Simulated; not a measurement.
### Question
KF (rock salt, space group No. 225) is relaxed with DFT-PBE with PAW potentials. What lattice parameters of the conventional cell result?

### Answer
a = 5.421 Å.

### Question
Is it a metal or does it have a gap at this level?

### Answer
A gap of 5.96 eV, direct.

Measured, for comparison: gap (eV) 10.90 [temperature not stated; as given in David Koller, Peter Blaha, Fabien Tran, Journal of Physics Condensed Matter (2013), arXiv:1304.4470] against 5.96; a (Å) 5.311 [0 K or low temperature; as given in Klaus Doll, Hermann Stoll, Physical review. B, Condensed matter (1997), arXiv:cond-mat/9707218] against 5.421. The calculation is for a static lattice.

Space group Fm-3m (rock salt). The PBE relaxation kept the symmetry of its start; phonons on a q-mesh show no instability.

Potentials: the later of the program's two PAW sets.
